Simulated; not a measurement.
# B2PLYP/aug-cc-pVDZ run of [NO3]− (nitrate)

Aim: the energy change on altering one bond length of [NO3]− (nitrate) at B2PLYP/aug-cc-pVDZ, from 2 runs. 

Program for the calculation: unnamed code.

**Experimental background.**

Infrared spectroscopy of nitrate enclosed in a cationic sodium tert-butoxide cage, [Na₁₃(OtBu)₁₂]⁺, gives the antisymmetric stretch at 1401 cm⁻¹ and the out-of-plane bend at 834 cm⁻¹ [2]. With ¹⁵N these bands move down to 1369 and 815 cm⁻¹, which confirms their origin [2]. The shifts of 32 and 19 cm⁻¹ test the calculated motion of nitrogen in each mode.

Infrared spectra of UV-photolysed ices, NH₃/O₂ and a water-poor H₂O/CO₂/NH₃/O₂ mixture, show two strong nitrate bands at 1385 and 1335 cm⁻¹ once heating to 160 K has driven off the ammonia; they almost vanish in water-dominated ices [1]. In the free, trigonal planar ion the antisymmetric stretch is doubly degenerate, so the pair probably reflects a degeneracy lifted by the surroundings. A calculation on the isolated ion gives one frequency here, not two.

Raman spectroscopy of the caged ion places the symmetric stretch at 1076 cm⁻¹, unchanged by ¹⁵N [2], as expected for a mode in which nitrogen stays at rest.

All these are observed fundamentals of an ion in contact with its neighbours. Anharmonicity puts the harmonic frequencies of the stretches higher, by roughly 1 to 3%.

Sources

[1] "Origin of the 6.85 micron band near young stellar objects: The ammonium ion (NH4+) revisited" (2002, arXiv:astro-ph/0212230)
[2] "Endohedral Mixed Aggregates: Sodium Alkoxide Cages with Organic or Inorganic Central Anions and Variable Hull" (2021, doi:10.1002/chem.202100912)

This is context; the session makes no direct comparison.

### Step 1. The structure to begin with

[NO3]− has 4 atoms, charge -1, and is taken as a singlet. SMILES: `O=[N+]([O-])[O-]`. The shape is that of a PBE0-D4/def2-TZVPD optimisation.

Bond lengths: O1–N2 1.247 Å, N2–O3 1.247 Å, N2–O4 1.247 Å. Angles: O1–N2–O3 120.0°, O1–N2–O4 120.0°, O3–N2–O4 120.0°.

### Step 2. The energy at B2PLYP/aug-cc-pVDZ

File in.yaml:

```yaml
crystal:
  periodic: [false, false, false]
  atoms:
    - {symbol: O, position_ang: [0.296520, 0.524040, 1.091530]}
    - {symbol: "N", position_ang: [0.000000, 0.000000, -0.000000]}
    - {symbol: O, position_ang: [0.470440, -1.113360, -0.305120]}
    - {symbol: O, position_ang: [-0.766950, 0.589330, -0.786420]}
basis:
  gaussian: {orbitals: aug-cc-pVDZ}
correlation: {frozen_orbitals: {"N": 1, O: 1}}
output: {orbitals: {seedname: orbitals}}
hamiltonian: {xc: {name: B2PLYP}}
accuracy: high
total_charge: -1
```

Command:

```console
$ dft run in.yaml --threads 1 --pin off --max-ram 3480MiB --events-out events.jsonl --progress --plain --runs-dir runs
```

Log:

```text
Warning: RAYON_NUM_THREADS=1 ignored (pool sized by the plan → 1); use --threads N
Functional definition: B2PLYP
  name "B2PLYP"
  parameter a = 0.53
  parameter c = 0.27
  exchange = (1 - a)*b88_x + a*exact_x
  correlation = (1 - c)*lyp_c + c*(mp2_os + mp2_ss)
1802 factors; integrals over basis functions are off by at most 2.7e-9 eV
mean field evaluation 1: about -7611.3517 eV, gradient 5.9e1 eV
mean field evaluation 2: about -7611.3535 eV, gradient 5.9e1 eV
mean field evaluation 4: about -7617.4063 eV, gradient 2.4e0 eV
mean field evaluation 8: about -7617.4200 eV, gradient 2.6e-2 eV
mean field evaluation 16: about -7617.4200 eV, gradient 2.6e-6 eV
mean field -7617.41998338 eV, -279.9350211166 hartree, gradient 6.5e-8 eV, S^2 0.000000; 0 other end points of the search recorded, 0 dependent functions left out
4 core orbitals not correlated: weight in the atoms' cores, before any rotation towards them, 1.000 or more for the frozen orbitals, at most 0.000 for the correlated occupied ones
reference -7617.42000269 eV, -279.9350218260 hartree; 12, 12 occupied and 76, 76 virtual orbitals, 1802 factors
second order -26.62931870 eV of doubles, -0.00000000 eV of singles
Total energy: -7624.60991874 eV, -280.1992463673 hartree
```

Wall time 5.1 s (1 thread of Arm Neoverse V2, shared host); peak memory 0.25 GiB.

### Step 3. The distorted shape

File job.yaml:

```yaml
crystal:
  periodic: [false, false, false]
  atoms:
    - {symbol: O, position_ang: [0.910107, 0.052555, 1.720694]}
    - {symbol: "N", position_ang: [0.613587, -0.471485, 0.629164]}
    - {symbol: O, position_ang: [1.084027, -1.584845, 0.324044]}
    - {symbol: O, position_ang: [-0.766950, 0.589330, -0.786420]}
basis:
  gaussian:
    orbitals: aug-cc-pVDZ
total_charge: -1
hamiltonian:
  xc: {name: B2PLYP}
correlation:
  frozen_orbitals: {"N": 1, O: 1}
accuracy: high
output: {orbitals: {seedname: orbitals}}
```

Command:

```console
$ dft run job.yaml --threads 1 --pin off --max-ram 3480MiB --events-out events.jsonl --progress --plain --runs-dir runs
```

Log, shortened:

```text
Warning: RAYON_NUM_THREADS=1 ignored (pool sized by the plan → 1); use --threads N
Functional definition: B2PLYP
  name "B2PLYP"
[...]
1802 factors; integrals over basis functions are off by at most 2.6e-9 eV
[...]
mean field -7613.34340753 eV, -279.7852097172 hartree, gradient 3.8e-8 eV, S^2 0.000000; 2 other end points of the search recorded, 0 dependent functions left out; unrestricted orbitals would lower it
4 core orbitals not correlated: weight in the atoms' cores, before any rotation towards them, 1.000 or more for the frozen orbitals, at most 0.000 for the correlated occupied ones
reference -7613.34342814 eV, -279.7852104747 hartree; 12, 12 occupied and 76, 76 virtual orbitals, 1802 factors
second order -27.72766842 eV of doubles, -0.00000000 eV of singles
Total energy: -7620.82989861 eV, -280.0603331901 hartree
```

It took 7.5 s on 1 thread of Arm Neoverse V2, shared host; peak memory 0.31 GiB.

### Step 4. Results

Level: B2PLYP/aug-cc-pVDZ, 4 core orbitals frozen.

```
                                                              quantity          value
                                             first shape: total energy  -280.19925 Eh
                        first shape: HOMO energy (SCF part's orbitals)       -3.14 eV
                        first shape: LUMO energy (SCF part's orbitals)        5.81 eV
    first shape: HOMO–LUMO gap (to an unbound level, set by the basis)        8.95 eV
                                         distorted shape: total energy  -280.06033 Eh
                    distorted shape: HOMO energy (SCF part's orbitals)       -3.44 eV
                    distorted shape: LUMO energy (SCF part's orbitals)        2.80 eV
distorted shape: HOMO–LUMO gap (to an unbound level, set by the basis)        6.24 eV
     energy change with the N2–O4 bond stretched from 1.247 to 2.244 Å       3.780 eV
```

In words: With the N2–O4 bond stretched from 1.247 to 2.244 Å the energy rises by 3.78 eV (87 kcal/mol). The first shape isn't relaxed at this level, so the change isn't measured from a minimum. The restricted solution (distorted shape) is unstable to spin breaking: an unrestricted one lies lower.
